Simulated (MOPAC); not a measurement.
# C5H8 (1,2-pentadiene): PM7

What is the adiabatic ionisation energy of C5H8 (1,2-pentadiene) at PM7? 

Program for the calculation: MOPAC 23.2.5.

22 further runs of the same task are left out: 22 set aside as unsound or not needed.

**What was measured.**

From CRC Handbook of Chemistry and Physics, for the gas at 298.15 K: heat of formation 33.6 kcal/mol.

The runs below are set against these values where they give the same quantity.

### Step 1. Starting point

C5H8: 13 atoms, total charge 0, spin state singlet. As SMILES, `C=C=CCC`. All atoms were displaced at random from a relaxed shape. The run starts from this shape.

Bond lengths: C1–C2 1.283 Å, C2–C3 1.310 Å, C3–C4 1.495 Å, C4–C5 1.520 Å, C1–H6 1.086 Å, C1–H7 1.062 Å, C3–H8 1.098 Å, C4–H9 1.112 Å, C4–H10 1.091 Å, C5–H11 1.105 Å, C5–H12 1.093 Å, C5–H13 1.089 Å. Some angles: C1–C2–C3 177.7°, C2–C3–C4 125.1°, C3–C4–C5 111.8°, C2–C1–H6 122.8°, C2–C1–H7 122.2°, C2–C3–H8 119.8°, C4–C3–H8 115.1°, C3–C4–H9 108.6°, C3–C4–H10 109.3°, C5–C4–H9 110.4°.

### Step 2. A geometry optimisation at PM7

input.mop

```
GRADIENTS GNORM=0.05 CYCLES=300 DISP BONDS PM7 AUX(PRECISION=9) THREADS=1
job C5H8
C=C=CCC
C -0.973836 1 1.925028 1 1.691615 1
C -0.354747 1 0.896325 1 1.239767 1
C 0.258191 1 -0.143179 1 0.729909 1
C 0.754056 1 -0.243150 1 -0.676500 1
C 0.107753 1 -1.399237 1 -1.421872 1
H -2.052220 1 2.036193 1 1.628997 1
H -0.464840 1 2.728593 1 2.164948 1
H 0.453260 1 -1.023770 1 1.356417 1
H 0.546351 1 0.717948 1 -1.195965 1
H 1.836723 1 -0.374687 1 -0.668516 1
H 0.332064 1 -2.355952 1 -0.916613 1
H -0.975586 1 -1.265188 1 -1.476337 1
H 0.495759 1 -1.479720 1 -2.435746 1
```

Command:

```sh
mopac input.mop
```

input.out:

```text
MOPAC v23.2.5
PM7 CALCULATION RESULTS
[...]
 *  GNORM      - EXIT WHEN GRADIENT NORM DROPS BELOW 0.050
[...]
           Empirical Formula: C5 H8  =    13 atoms
      MOLECULAR POINT GROUP   :   C1
[...]
 CYCLE:     1 TIME:   0.004 TIME LEFT:  2.00D  GRAD.:   257.633 HEAT:  31.71208
[...]
 CYCLE:    75 TIME:   0.004 TIME LEFT:  2.00D  GRAD.:     0.028 HEAT:  25.04110
[...]
     SCF FIELD WAS ACHIEVED
[...]
     *    WARNING - An energy term is incorrect or missing!
     *    FINAL HEAT OF FORMATION     =     25.04111 KCAL/MOL
     *    SUM OF CONTRIBUTIONS TO HoF =     24.81048 KCAL/MOL
     *                     DIFFERENCE =      0.23063 KCAL/MOL
          TOTAL ENERGY            =       -721.03692 EV
          ELECTRONIC ENERGY       =      -2707.87191 EV
          CORE-CORE REPULSION     =       1986.83499 EV
          COSMO AREA              =        127.58 SQUARE ANGSTROMS
          COSMO VOLUME            =        111.23 CUBIC ANGSTROMS
          GRADIENT NORM           =          0.02810          =       0.00779 PER ATOM
          IONIZATION POTENTIAL    =          9.754378 EV
          HOMO LUMO ENERGIES (EV) =         -9.754  0.972
          NO. OF FILLED LEVELS    =         14
          MOLECULAR WEIGHT        =         68.1182         POINT GROUP:  C1
[...]
                             CARTESIAN COORDINATES
   1    C       -0.958038144     1.966558303     1.720818684
   2    C       -0.370046241     0.894500723     1.221751288
   3    C        0.219628079    -0.178081395     0.723479863
   4    C        0.734773713    -0.226823980    -0.679194223
   5    C        0.147303245    -1.427822801    -1.424128036
   6    H       -2.022288753     2.135610753     1.662773984
   7    H       -0.419769942     2.754313336     2.224970816
   8    H        0.354865507    -1.079931761     1.317212129
   9    H        0.499062436     0.708373004    -1.227086162
  10    H        1.843622172    -0.291188615    -0.665284017
  11    H        0.432943047    -2.374068390    -0.951273079
  12    H       -0.948348044    -1.385923952    -1.440245985
  13    H        0.492858994    -1.458028147    -2.463221878
[...]
              NET ATOMIC CHARGES AND DIPOLE CONTRIBUTIONS
  ATOM NO.   TYPE          CHARGE      No. of ELECS.   s-Pop       p-Pop
    1          C          -0.366137        4.3661     1.07891     3.28723
    2          C           0.019121        3.9809     1.12201     2.85887
    3          C          -0.214067        4.2141     1.07439     3.13967
    4          C          -0.232889        4.2329     1.04772     3.18517
    5          C          -0.432287        4.4323     1.05190     3.38039
    6          H           0.167564        0.8324     0.83244
    7          H           0.167564        0.8324     0.83244
    8          H           0.167728        0.8323     0.83227
    9          H           0.143553        0.8564     0.85645
   10          H           0.145260        0.8547     0.85474
   11          H           0.144298        0.8557     0.85570
   12          H           0.147762        0.8522     0.85224
[...]
 DIPOLE           X         Y         Z       TOTAL
 POINT-CHG.     0.212    -0.251    -0.429     0.541
 HYBRID        -0.055     0.010     0.037     0.067
 SUM            0.158    -0.241    -0.392     0.487
[...]
 * JOB ENDED NORMALLY *
[...]
```

Run time: 0.1 s. Hardware: 1 thread of Intel Xeon 6975P-C (Granite Rapids), shared host.

Steps, from the record of the run:

```tsv
step	energy from the first frame kept (eV)	largest force (eV/Å)
0	0.0000	8.7796
3	-0.2164	7.2322
6	-0.2743	1.0758
9	-0.2868	0.3382
12	-0.2885	0.0902
15	-0.2887	0.0163
18	-0.2888	0.0149
21	-0.2888	0.0068
24	-0.2889	0.0164
27	-0.2890	0.0099
30	-0.2890	0.0109
33	-0.2891	0.0066
36	-0.2889	0.0263
39	-0.2891	0.0067
42	-0.2891	0.0034
45	-0.2891	0.0045
48	-0.2891	0.0025
51	-0.2892	0.0047
54	-0.2892	0.0068
57	-0.2892	0.0059
60	-0.2893	0.0073
63	-0.2893	0.0174
66	-0.2893	0.0043
69	-0.2893	0.0015
72	-0.2893	0.0014
74	-0.2893	0.0007
```

After the run. Bond lengths: C1–C2 1.321 Å, C2–C3 1.322 Å, C3–C4 1.495 Å, C4–C5 1.531 Å, C1–H6 1.079 Å, C1–H7 1.079 Å, C3–H8 1.088 Å, C4–H9 1.109 Å, C4–H10 1.111 Å, C5–H11 1.096 Å, C5–H12 1.097 Å, C5–H13 1.095 Å. Some angles: C1–C2–C3 179.9°, C2–C3–C4 122.3°, C3–C4–C5 110.5°, C2–C1–H6 123.1°, C2–C1–H7 123.2°, C2–C3–H8 121.5°, C4–C3–H8 116.2°, C3–C4–H9 111.3°, C3–C4–H10 109.5°, C5–C4–H9 109.9°.

### Step 3. The doublet cation: a structure relaxation at PM7

run.mop

```
DISP GNORM=0.05 CYCLES=300 DOUBLET CHARGE=1 UHF PM7 AUX(PRECISION=6) T=10M THREADS=1
PM7 optimise

C     -0.958038 1     1.966558 1     1.720819 1
C     -0.370046 1     0.894501 1     1.221751 1
C      0.219628 1    -0.178081 1     0.723480 1
C      0.734774 1    -0.226824 1    -0.679194 1
C      0.147303 1    -1.427823 1    -1.424128 1
H     -2.022289 1     2.135611 1     1.662774 1
H     -0.419770 1     2.754313 1     2.224971 1
H      0.354866 1    -1.079932 1     1.317212 1
H      0.499062 1     0.708373 1    -1.227086 1
H      1.843622 1    -0.291189 1    -0.665284 1
H      0.432943 1    -2.374068 1    -0.951273 1
H     -0.948348 1    -1.385924 1    -1.440246 1
H      0.492859 1    -1.458028 1    -2.463222 1
```

Command:

```sh
mopac run.mop
```

run.out, shortened:

```text
MOPAC v23.2.5
PM7 CALCULATION RESULTS
[...]
 *  GNORM      - EXIT WHEN GRADIENT NORM DROPS BELOW 0.050
[...]
           Empirical Formula: C5 H8  =    13 atoms
      MOLECULAR POINT GROUP   :   C1
[...]
 CYCLE:     1 TIME:   0.004 TIME LEFT: 10.00M  GRAD.:   201.868 HEAT:  239.3511
[...]
 CYCLE:   169 TIME:   0.004 TIME LEFT:  9.99M  GRAD.:     0.074 HEAT:  230.6963
[...]
     SCF FIELD WAS ACHIEVED
[...]
     *    WARNING - An energy term is incorrect or missing!
     *    FINAL HEAT OF FORMATION     =    230.69627 KCAL/MOL
     *    SUM OF CONTRIBUTIONS TO HoF =    230.57748 KCAL/MOL
     *                     DIFFERENCE =      0.11879 KCAL/MOL
          TOTAL ENERGY            =       -712.11485 EV
          ELECTRONIC ENERGY       =      -2682.16966 EV
          CORE-CORE REPULSION     =       1970.05481 EV
          COSMO AREA              =        127.50 SQUARE ANGSTROMS
          COSMO VOLUME            =        110.57 CUBIC ANGSTROMS
          GRADIENT NORM           =          0.07422          =       0.02059 PER ATOM
          IONIZATION POTENTIAL    =         15.442349 EV
          ALPHA SOMO LUMO (EV)    =        -15.442 -6.577
          BETA  SOMO LUMO (EV)    =        -16.329 -7.913
          NO. OF ALPHA ELECTRONS  =         14
[...]
                             CARTESIAN COORDINATES
[...]
              NET ATOMIC CHARGES AND DIPOLE CONTRIBUTIONS
  ATOM NO.   TYPE          CHARGE      No. of ELECS.   s-Pop       p-Pop
    1          C          -0.125713        4.1257     1.12625     2.99946
    2          C           0.083312        3.9167     1.15062     2.76607
    3          C           0.084427        3.9156     1.13278     2.78279
    4          C          -0.284829        4.2848     1.05752     3.22731
    5          C          -0.439281        4.4393     1.05224     3.38704
    6          H           0.246704        0.7533     0.75330
    7          H           0.245247        0.7548     0.75475
    8          H           0.235189        0.7648     0.76481
    9          H           0.220657        0.7793     0.77934
   10          H           0.204526        0.7955     0.79547
   11          H           0.171836        0.8282     0.82816
   12          H           0.170365        0.8296     0.82963
[...]
                    (S**2)  =    0.770414
[...]
 * JOB ENDED NORMALLY *
[...]
```

Wall time 0.38 s (1 thread of Intel Xeon 6975P-C (Granite Rapids), shared host).

Steps, from the record of the run:

```tsv
step	energy from the first frame kept (eV)	largest force (eV/Å)
0	0.0000	6.2139
7	-0.1633	0.2176
14	-0.1690	0.0666
21	-0.1761	0.0948
28	-0.3173	0.6402
35	-0.3604	0.0630
42	-0.3631	0.0628
49	-0.3638	0.0461
56	-0.3665	0.1478
63	-0.3689	0.0719
70	-0.3707	0.0948
77	-0.3731	0.1152
84	-0.3737	0.1206
91	-0.3738	0.0578
98	-0.3743	0.1124
105	-0.3746	0.0983
112	-0.3750	0.0126
119	-0.3751	0.2056
126	-0.3752	0.0410
133	-0.3753	0.0047
140	-0.3753	0.0032
147	-0.3753	0.0197
154	-0.3753	0.0060
161	-0.3752	0.0236
168	-0.3753	0.0016
```

After the run. Bond lengths: C1–C2 1.321 Å, C2–C3 1.338 Å, C3–C4 1.468 Å, C4–C5 1.522 Å, C1–H6 1.103 Å, C1–H7 1.103 Å, C3–H8 1.117 Å, C4–H9 1.131 Å, C4–H10 1.122 Å, C5–H11 1.100 Å, C5–H12 1.099 Å, C5–H13 1.105 Å. Some angles: C1–C2–C3 179.1°, C2–C3–C4 123.8°, C3–C4–C5 112.9°, C2–C1–H6 124.1°, C2–C1–H7 124.2°, C2–C3–H8 119.2°, C4–C3–H8 116.9°, C3–C4–H9 109.2°, C3–C4–H10 112.3°, C5–C4–H9 109.6°.

### Step 4. What came out

At PM7:

```
                                                               quantity           value
                                    run 1, PM7: total energy at the end    -26.49762 Eh
                                              run 1, PM7: dipole moment          0.49 D
                                                run 1, PM7: HOMO energy        -9.75 eV
                                                run 1, PM7: LUMO energy         0.97 eV
                                              run 1, PM7: HOMO–LUMO gap        10.73 eV
                                          run 1, PM7: dispersion energy    -2.78 kJ/mol
                                          run 1, PM7: heat of formation   25.0 kcal/mol
                                doublet cation: total energy at the end    -26.16974 Eh
                             doublet cation: HOMO energy (over α and β)       -15.44 eV
                             doublet cation: LUMO energy (over α and β)        -7.91 eV
                                      doublet cation: dispersion energy    -2.70 kJ/mol
                                      doublet cation: heat of formation  230.7 kcal/mol
                                                   doublet cation: ⟨S²⟩           0.770
adiabatic ionisation energy (to the doublet cation, no zero-point term)        8.918 eV
```

In words: The adiabatic ionisation energy (to the doublet cation, no zero-point term) is 8.92 eV (860 kJ/mol). The optimisation (run 1, PM7) took 74 steps and changed the energy by -0.289 eV. The measured heat of formation at 298 K is 33.6 kcal/mol (CRC Handbook of Chemistry and Physics); the method is off by -8.6 kcal/mol. The optimisation (doublet cation) took 168 steps and changed the energy by -0.375 eV.
